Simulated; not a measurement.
# The cluster PSe₃ (doublet): one molecule under many settings

How do the results and run time of the cluster PSe₃ (doublet) respond when the settings are drawn wide?

The runs use an electronic-structure code, Gaussian basis; the settings change from run to run.

## Step 1: The relaxed structure

The geometry comes from an earlier relaxation with r2SCAN-D4/def2-SVP; it is a stationary point.

4 atoms, charge 0, spin multiplicity 2.

Atoms are counted from 1 here; the program's logs count them from 0.

Bond lengths: P1–Se2 2.110 Å, P1–Se3 2.272 Å, P1–Se4 2.272 Å, Se3–Se4 2.435 Å. Angles: Se2–P1–Se3 122.4°, Se2–P1–Se4 122.4°, Se3–P1–Se4 64.8°, P1–Se3–Se4 57.6°, P1–Se4–Se3 57.6°.

## Step 2: wB97/x2c-TZVPPall

Set apart from the defaults: a point charge of 0.50 e beside it.

in.yaml

```yaml
crystal:
  periodic: [false, false, false]
  atoms:
    - {symbol: P, position_ang: [-0.055758, 0.558043, -0.492146]}
    - {symbol: Se, position_ang: [1.979978, 0.577885, -1.045242]}
    - {symbol: Se, position_ang: [-1.194659, -1.371482, -0.116068]}
    - {symbol: Se, position_ang: [-0.729552, 0.235564, 1.653456]}
basis:
  gaussian: {orbitals: x2c-TZVPPall, point_charges: [{charge: 0.50, position_ang: [5.658, 0.683, 0.400]}]}
magnetization: {spin_polarized: true, initial_magnetization: 1}
hamiltonian: {xc: {name: wB97}}
output: {forces: true}
```

Run with:

```
dft run in.yaml --threads 4 --pin off --events-out ev --progress --plain --max-ram 8704MiB
```

The log of the run:

```text
Functional definition: wB97
  name "wB97"
  cite "Chai & Head-Gordon, J. Chem. Phys. 128, 084106 (2008) doi:10.1063/1.2834918"
  cite "Becke, J. Chem. Phys. 107, 8554 (1997) doi:10.1063/1.475007"
  parameter omega = 0.4/bohr
  parameter cx1 = 1.13116
  parameter cx2 = -2.74915
  parameter cx3 = 12.0900
  parameter cx4 = -5.71642
  parameter css1 = -2.55352
  parameter css2 = 11.8926
  parameter css3 = -26.9452
  parameter css4 = 17.0927
  parameter cos1 = 3.99051
  parameter cos2 = -17.0066
  parameter cos3 = 1.07292
  parameter cos4 = 8.88211
  # The coefficients of nought are those of the uniform gas.
  exchange = spin_sum(e_x_unif_sr(omega)*poly(b97_u_x, 1, cx1, cx2, cx3, cx4)) + exact_x_lr(omega)
  correlation = spin_sum(e_c_pw_same_spin*poly(b97_u_same, 1, css1, css2, css3, css4))
      + integral(e_c_pw_opposite_spin*poly(b97_u_opposite, 1, cos1, cos2, cos3, cos4))
1431 factors; their error is unknown
309 factors; integrals over basis functions are off by at most 5.8e-5 eV
mean field evaluation 1: about -207687.7571 eV, gradient 1.7e1 eV
mean field evaluation 2: about -207687.7624 eV, gradient 1.9e1 eV
mean field evaluation 4: about -207689.5212 eV, gradient 1.3e0 eV
mean field evaluation 8: about -207689.5918 eV, gradient 2.3e-1 eV
mean field evaluation 16: about -207689.5478 eV, gradient 1.4e-2 eV
mean field evaluation 32: about -207689.5478 eV, gradient 1.5e-4 eV
mean field -207689.54782869 eV, -7632.4501056727 hartree, gradient 4.3e-5 eV, S^2 0.769509; 6 other end points of the search recorded, 0 dependent functions left out
the calculation of the forces begins
reference -207689.54782063 eV, -7632.4501053764 hartree; 59, 58 occupied and 127, 128 virtual orbitals, 1431 factors
Total energy: -207689.54782063 eV, -7632.4501053764 hartree
Relativity: scalar
Atom 0 at    -0.055758     0.558043    -0.492146 Å, force    -0.465782    -0.761304     0.865497 eV/Å
Atom 1 at     1.979978     0.577885    -1.045242 Å, force    -0.391199    -0.138532     0.170400 eV/Å
Atom 2 at    -1.194659    -1.371482    -0.116068 Å, force     0.676249     1.198350     0.287249 eV/Å
Atom 3 at    -0.729552     0.235564     1.653456 Å, force     0.223272    -0.307245    -1.323228 eV/Å
Dipole moment:    -0.390985    -0.120471     0.109071 e Å
```

Wall time 19 s (4 threads of Intel Xeon 6975P-C, shared host); peak memory 1 GiB.

Largest force 1.406 eV/Å, dipole 2.03 D, ⟨S²⟩ 0.770.

## Step 3: RPBE/def2-TZVP

Set apart from the defaults: charge -1, multiplicity 1, atoms shaken by 0.03 Å, relativity set to none.

in.yaml

```yaml
crystal:
  periodic: [false, false, false]
  atoms:
    - {symbol: P, position_ang: [-0.008016, 0.570161, -0.523618]}
    - {symbol: Se, position_ang: [2.007960, 0.592752, -1.021341]}
    - {symbol: Se, position_ang: [-1.217455, -1.329498, -0.154550]}
    - {symbol: Se, position_ang: [-0.714508, 0.287970, 1.654814]}
basis:
  gaussian: {orbitals: def2-TZVP}
total_charge: -1
hamiltonian: {xc: {name: RPBE}, pseudopotentials: {relativity: none}}
scf: {omitted_lower_state_checks: [starts]}
output: {forces: true}
```

The command is unchanged.

The log of the run:

```text
Functional definition: RPBE
  name "RPBE"
  cite "Hammer, Hansen & Nørskov, Phys. Rev. B 59, 7413 (1999) doi:10.1103/PhysRevB.59.7413"
  cite "Perdew, Burke & Ernzerhof, Phys. Rev. Lett. 77, 3865 (1996) doi:10.1103/PhysRevLett.77.3865"
  parameter kappa = 0.804
  parameter beta = 0.06672455060314922
  exchange = rpbe_x(kappa = kappa, mu = beta*pi^2/3)
  correlation = pbe_c(beta = beta)
these checks for a lower state are left out or cut short: starts
1431 factors; their error is unknown
mean field evaluation 1: about -205328.3117 eV, gradient 2.9e1 eV
mean field evaluation 2: about -205289.8807 eV, gradient 9.4e1 eV
mean field evaluation 4: about -205329.5413 eV, gradient 7.1e0 eV
mean field evaluation 8: about -205329.6860 eV, gradient 3.2e-1 eV
mean field evaluation 16: about -205329.6022 eV, gradient 2.9e-4 eV
mean field -205329.60216957 eV, -7545.7237023285 hartree, gradient 3.4e-5 eV, S^2 0.000000; 0 other end points of the search recorded, 0 dependent functions left out
the calculation of the forces begins
reference -205329.60219915 eV, -7545.7237034156 hartree; 59, 59 occupied and 122, 122 virtual orbitals, 1431 factors
Total energy: -205329.60219915 eV, -7545.7237034156 hartree
Atom 0 at    -0.008016     0.570161    -0.523618 Å, force    -1.261204     2.103021    -1.306973 eV/Å
Atom 1 at     2.007960     0.592752    -1.021341 Å, force     1.891053    -0.439791    -0.140804 eV/Å
Atom 2 at    -1.217455    -1.329498    -0.154550 Å, force    -0.279119    -0.762452     0.997272 eV/Å
Atom 3 at    -0.714508     0.287970     1.654814 Å, force    -0.350729    -0.900778     0.450504 eV/Å
Dipole moment:    -0.362790    -0.144033     0.214901 e Å
Checks for a lower state left out: starts
```

It took 1.1 s on 4 threads of Intel Xeon 6975P-C, shared host.

Largest force 2.779 eV/Å.

## Step 4: rPW86-PBE/STO-3G

Set apart from the defaults: charge +1, multiplicity 1, atoms shaken by 0.08 Å, finite nuclei, the search for lower states set to light.

in.yaml

```yaml
crystal:
  periodic: [false, false, false]
  atoms:
    - {symbol: P, position_ang: [-0.019642, 0.606972, -0.403270]}
    - {symbol: Se, position_ang: [2.005475, 0.653080, -1.081384]}
    - {symbol: Se, position_ang: [-1.026745, -1.427293, -0.034453]}
    - {symbol: Se, position_ang: [-0.731230, 0.251742, 1.803535]}
basis:
  gaussian: {orbitals: STO-3G, nuclear_model: gaussian}
total_charge: 1
hamiltonian: {xc: {name: rPW86-PBE}}
scf: {lower_state_search: light}
```

Launched as before.

The log of the run:

```text
Functional definition: rPW86-PBE
  name "rPW86-PBE"
  cite "Murray, Lee & Langreth, J. Chem. Theory Comput. 5, 2754 (2009) doi:10.1021/ct900365q"
  cite "Perdew, Burke & Ernzerhof, Phys. Rev. Lett. 77, 3865 (1996) doi:10.1103/PhysRevLett.77.3865"
  parent pbe
  exchange = rpw86_x
  correlation = pbe_c
632 factors; integrals over basis functions are off by at most 1.4e-5 eV
mean field evaluation 1: about -203114.1071 eV, gradient 3.5e1 eV
mean field evaluation 2: about -203089.6013 eV, gradient 6.9e1 eV
mean field evaluation 4: about -203104.2442 eV, gradient 4.4e1 eV
mean field evaluation 8: about -203113.8806 eV, gradient 2.4e1 eV
mean field evaluation 16: about -203119.3146 eV, gradient 3.2e-1 eV
mean field evaluation 32: about -203119.3057 eV, gradient 4.9e-2 eV
mean field evaluation 64: about -203119.2860 eV, gradient 8.8e-1 eV
mean field -203119.31855295 eV, -7464.4972776019 hartree, gradient 1.1e-5 eV, S^2 0.000000; 6 other end points of the search recorded, 0 dependent functions left out
reference -203119.31861498 eV, -7464.4972798816 hartree; 58, 58 occupied and 5, 5 virtual orbitals, 632 factors
Total energy: -203119.31861498 eV, -7464.4972798816 hartree
```

Wall time 2 s (4 threads of Intel Xeon 6975P-C, shared host).

## Step 5: LC-wPBE/def2-SVP

Set apart from the defaults: atoms shaken by 0.08 Å, a grid of angular degree 11.

in.yaml

```yaml
crystal:
  periodic: [false, false, false]
  atoms:
    - {symbol: P, position_ang: [0.005666, 0.487037, -0.468311]}
    - {symbol: Se, position_ang: [2.006277, 0.536410, -1.044596]}
    - {symbol: Se, position_ang: [-1.145319, -1.233228, -0.151721]}
    - {symbol: Se, position_ang: [-0.894471, 0.315613, 1.739131]}
basis:
  gaussian: {orbitals: def2-SVP, final_grid: {core_spheres: 5, valence_spheres: 4, degree: 11}}
magnetization: {spin_polarized: true, initial_magnetization: 1}
hamiltonian: {xc: {name: LC-wPBE}}
scf: {omitted_lower_state_checks: [starts]}
output: {forces: true}
```

Same command.

The log of the run:

```text
Functional definition: LC-wPBE
  name "LC-wPBE"
  cite "Vydrov & Scuseria, J. Chem. Phys. 125, 234109 (2006) doi:10.1063/1.2409292"
  cite "Heyd & Scuseria, J. Chem. Phys. 120, 7274 (2004) doi:10.1063/1.1668634"
  cite "Ernzerhof & Perdew, J. Chem. Phys. 109, 3313 (1998) doi:10.1063/1.476928"
  cite "Perdew, Burke & Ernzerhof, Phys. Rev. Lett. 77, 3865 (1996) doi:10.1103/PhysRevLett.77.3865"
  parent pbe
  parameter omega = 0.4/bohr
  exchange = pbe_x_sr(omega) + exact_x_lr(omega)
  correlation = pbe_c
these checks for a lower state are left out or cut short: starts
1245 factors; their error is unknown
321 factors; integrals over basis functions are off by at most 5.6e-6 eV
mean field evaluation 1: about -205278.5198 eV, gradient 1.8e1 eV
mean field evaluation 2: about -205278.5429 eV, gradient 1.8e1 eV
mean field evaluation 4: about -205280.4419 eV, gradient 1.1e0 eV
mean field evaluation 8: about -205280.4882 eV, gradient 1.4e-1 eV
mean field evaluation 16: about -205280.1988 eV, gradient 6.8e-3 eV
mean field evaluation 32: about -205280.1988 eV, gradient 1.8e-5 eV
mean field -205280.19880668 eV, -7543.9081622290 hartree, gradient 1.8e-5 eV, S^2 0.769484; 0 other end points of the search recorded, 0 dependent functions left out
the calculation of the forces begins
reference -205280.19880668 eV, -7543.9081622291 hartree; 59, 58 occupied and 55, 56 virtual orbitals, 1245 factors
Total energy: -205280.19880668 eV, -7543.9081622291 hartree
Atom 0 at     0.005666     0.487037    -0.468311 Å, force     0.831214     2.045231     0.782722 eV/Å
Atom 1 at     2.006277     0.536410    -1.044596 Å, force    -0.386005    -0.205325     0.225469 eV/Å
Atom 2 at    -1.145319    -1.233228    -0.151721 Å, force    -0.988456    -1.366700     0.996161 eV/Å
Atom 3 at    -0.894471     0.315613     1.739131 Å, force     0.543247    -0.473205    -2.004352 eV/Å
Dipole moment:    -0.126631    -0.101779     0.000597 e Å
Checks for a lower state left out: starts
```

Run time: 2.2 s. Hardware: 4 threads of Intel Xeon 6975P-C, shared host.

Largest force 2.342 eV/Å, dipole 0.78 D, ⟨S²⟩ 0.769.

## Step 6: PBE0/6-31G

Set apart from the defaults: a grid of angular degree 11, D3(BJ) dispersion.

in.yaml

```yaml
crystal:
  periodic: [false, false, false]
  atoms:
    - {symbol: P, position_ang: [-0.055758, 0.558043, -0.492146]}
    - {symbol: Se, position_ang: [1.979978, 0.577885, -1.045242]}
    - {symbol: Se, position_ang: [-1.194659, -1.371482, -0.116068]}
    - {symbol: Se, position_ang: [-0.729552, 0.235564, 1.653456]}
basis:
  gaussian: {orbitals: 6-31G, final_grid: {core_spheres: 5, valence_spheres: 4, degree: 11}}
magnetization: {spin_polarized: true, initial_magnetization: 1}
hamiltonian: {xc: {name: PBE0}, dispersion: d3bj}
output: {forces: true}
```

The command is unchanged.

The log of the run:

```text
Functional definition: PBE0
  name "PBE0"
  cite "Adamo & Barone, J. Chem. Phys. 110, 6158 (1999) doi:10.1063/1.478522"
  cite "Perdew, Burke & Ernzerhof, Phys. Rev. Lett. 77, 3865 (1996) doi:10.1103/PhysRevLett.77.3865"
  parent pbe
  parameter a = 0.25
  parameter kappa = 0.804
  parameter beta = 0.06672455060314922
  exchange = (1 - a)*pbe_x(kappa = kappa, mu = beta*pi^2/3) + a*exact_x
  correlation = pbe_c(beta = beta)
907 factors; integrals over basis functions are off by at most 3.8e-4 eV
mean field evaluation 1: about -205278.2940 eV, gradient 1.1e1 eV
mean field evaluation 2: about -205274.9578 eV, gradient 2.4e1 eV
mean field evaluation 4: about -205279.2232 eV, gradient 2.0e0 eV
mean field evaluation 8: about -205279.3037 eV, gradient 1.9e-1 eV
mean field evaluation 16: about -205279.3046 eV, gradient 3.3e-4 eV
mean field evaluation 32: about -205278.4184 eV, gradient 3.7e0 eV
mean field -205279.30460502 eV, -7543.8753009243 hartree, gradient 3.7e-5 eV, S^2 0.754907; 5 other end points of the search recorded, 0 dependent functions left out
the calculation of the forces begins
reference -205279.30464029 eV, -7543.8753022205 hartree; 59, 58 occupied and 41, 42 virtual orbitals, 907 factors
Total energy: -205279.50414581 eV, -7543.8826339132 hartree
Atom 0 at    -0.055758     0.558043    -0.492146 Å, force    -0.699524     1.362869    -1.053865 eV/Å
Atom 1 at     1.979978     0.577885    -1.045242 Å, force     1.931634     0.064730    -0.566502 eV/Å
Atom 2 at    -1.194659    -1.371482    -0.116068 Å, force    -0.894399    -1.675541    -0.248794 eV/Å
Atom 3 at    -0.729552     0.235564     1.653456 Å, force    -0.337711     0.247942     1.869161 eV/Å
Dipole moment:    -0.030264    -0.059297     0.061807 e Å
```

Run time: 2 s. Hardware: 4 threads of Intel Xeon 6975P-C, shared host.

Largest force 2.014 eV/Å, dipole 0.44 D, ⟨S²⟩ 0.755.

## Step 7: BLYP/pcseg-2

This run has atoms shaken by 0.08 Å, D4 dispersion.

in.yaml

```yaml
crystal:
  periodic: [false, false, false]
  atoms:
    - {symbol: P, position_ang: [-0.018778, 0.655457, -0.527897]}
    - {symbol: Se, position_ang: [2.037566, 0.430835, -1.067603]}
    - {symbol: Se, position_ang: [-1.307618, -1.286596, -0.129142]}
    - {symbol: Se, position_ang: [-0.720934, 0.317554, 1.613432]}
basis:
  gaussian: {orbitals: pcseg-2}
magnetization: {spin_polarized: true, initial_magnetization: 1}
hamiltonian: {xc: {name: BLYP}, dispersion: d4}
scf: {omitted_lower_state_checks: [starts]}
```

Launched as before.

The log of the run:

```text
Functional definition: BLYP
  name "BLYP"
  cite "Becke, Phys. Rev. A 38, 3098 (1988) doi:10.1103/PhysRevA.38.3098"
  cite "Lee, Yang & Parr, Phys. Rev. B 37, 785 (1988) doi:10.1103/PhysRevB.37.785"
  parameter beta = 0.0042
  parameter a = 0.04918
  parameter b = 0.132
  parameter c = 0.2533
  parameter d = 0.349
  exchange = b88_x(beta = beta)
  correlation = lyp_c(a = a, b = b, c = c, d = d)
these checks for a lower state are left out or cut short: starts
1374 factors; their error is unknown
mean field evaluation 1: about -205343.5891 eV, gradient 2.1e1 eV
mean field evaluation 2: about -205271.6517 eV, gradient 8.3e1 eV
mean field evaluation 4: about -205343.8235 eV, gradient 2.0e1 eV
mean field evaluation 8: about -205346.5682 eV, gradient 3.6e0 eV
mean field evaluation 16: about -205346.6876 eV, gradient 5.0e-1 eV
mean field -205346.63614375 eV, -7546.3496893336 hartree, gradient 1.3e-5 eV, S^2 0.752969; 0 other end points of the search recorded, 0 dependent functions left out
reference -205346.63644819 eV, -7546.3497005216 hartree; 59, 58 occupied and 104, 105 virtual orbitals, 1374 factors
Total energy: -205347.13633048 eV, -7546.3680708568 hartree
Checks for a lower state left out: starts
```

Run time: 1.9 s. Hardware: 4 threads of Intel Xeon 6975P-C, shared host.

⟨S²⟩ 0.753.

## Step 8: B3LYP5/def2-SVP

Set apart from the defaults: restricted open-shell orbitals.

in.yaml

```yaml
crystal:
  periodic: [false, false, false]
  atoms:
    - {symbol: P, position_ang: [-0.055758, 0.558043, -0.492146]}
    - {symbol: Se, position_ang: [1.979978, 0.577885, -1.045242]}
    - {symbol: Se, position_ang: [-1.194659, -1.371482, -0.116068]}
    - {symbol: Se, position_ang: [-0.729552, 0.235564, 1.653456]}
basis:
  gaussian: {orbitals: def2-SVP}
magnetization: {spin_polarized: false, initial_magnetization: 1}
hamiltonian: {xc: {name: B3LYP5}}
scf: {omitted_lower_state_checks: [starts]}
output: {forces: true}
```

Launched as before.

The log of the run:

```text
Functional definition: B3LYP5
  name "B3LYP5"
  cite "Stephens, Devlin, Chabalowski & Frisch, J. Phys. Chem. 98, 11623 (1994) doi:10.1021/j100096a001"
  cite "Becke, Phys. Rev. A 38, 3098 (1988) doi:10.1103/PhysRevA.38.3098"
  cite "Lee, Yang & Parr, Phys. Rev. B 37, 785 (1988) doi:10.1103/PhysRevB.37.785"
  cite "Vosko, Wilk & Nusair, Can. J. Phys. 58, 1200 (1980) doi:10.1139/p80-159"
  parameter a0 = 0.2
  parameter ax = 0.72
  parameter ac = 0.81
  exchange = (1 - a0 - ax)*slater_x + ax*b88_x + a0*exact_x
  correlation = (1 - ac)*vwn5_c + ac*lyp_c
these checks for a lower state are left out or cut short: starts
1079 factors; integrals over basis functions are off by at most 9.9e-4 eV
mean field evaluation 1: about -205300.9106 eV, gradient 1.5e1 eV
mean field evaluation 2: about -205300.9276 eV, gradient 1.5e1 eV
mean field evaluation 4: about -205301.5089 eV, gradient 5.2e0 eV
mean field evaluation 8: about -205301.5982 eV, gradient 3.6e-1 eV
mean field evaluation 16: about -205301.5989 eV, gradient 3.8e-4 eV
mean field -205301.59887843 eV, -7544.6946003605 hartree, gradient 8.3e-6 eV, S^2 0.750000; 0 other end points of the search recorded, 0 dependent functions left out
the calculation of the forces begins
reference -205301.59909120 eV, -7544.6946081796 hartree; 59, 58 occupied and 55, 56 virtual orbitals, 1079 factors
Total energy: -205301.59909120 eV, -7544.6946081796 hartree
Atom 0 at    -0.055758     0.558043    -0.492146 Å, force    -0.289794     0.258238    -0.158356 eV/Å
Atom 1 at     1.979978     0.577885    -1.045242 Å, force     0.423989    -0.025335    -0.088433 eV/Å
Atom 2 at    -1.194659    -1.371482    -0.116068 Å, force    -0.124440    -0.314584    -0.094770 eV/Å
Atom 3 at    -0.729552     0.235564     1.653456 Å, force    -0.009754     0.081681     0.341559 eV/Å
Dipole moment:    -0.070513    -0.021267     0.037848 e Å
Checks for a lower state left out: starts
```

It took 1.9 s on 4 threads of Intel Xeon 6975P-C, shared host.

Largest force 0.434 eV/Å, dipole 0.40 D.

## Step 9: The runs in one table

```tsv
level	charge	multiplicity	geometry	functions	energy (eV)	time
wB97/x2c-TZVPPall	0	2	relaxed, point charge	186	-207689.548	19 s
RPBE/def2-TZVP	-1	1	shaken	181	-205329.602	1.1 s
rPW86-PBE/STO-3G	1	1	shaken	63	-203119.319	2 s
LC-wPBE/def2-SVP	0	2	shaken	114	-205280.199	2.2 s
PBE0/6-31G	0	2	relaxed	100	-205279.504	2 s
BLYP/pcseg-2	0	2	shaken	163	-205347.136	1.9 s
B3LYP5/def2-SVP	0	2	relaxed	114	-205301.599	1.9 s
```

## Step 10: What came out

```
                                         quantity                    value
                                             runs                        7
                                         quickest    RPBE/def2-TZVP, 1.1 s
                                          slowest  wB97/x2c-TZVPPall, 19 s
spread of total energies, same state and geometry                  22.1 eV
                  dipole, same state and geometry           0.40 to 0.44 D
```

wB97/x2c-TZVPPall took 18 times as long as RPBE/def2-TZVP. The jobs differ in tasks and options as well as level. At the r2SCAN-D4/def2-SVP geometry and in the same state, runs without warnings or point charges leave forces up to 2.01 eV/Å (PBE0/6-31G), against 2.3 eV/Å where the atoms were moved.
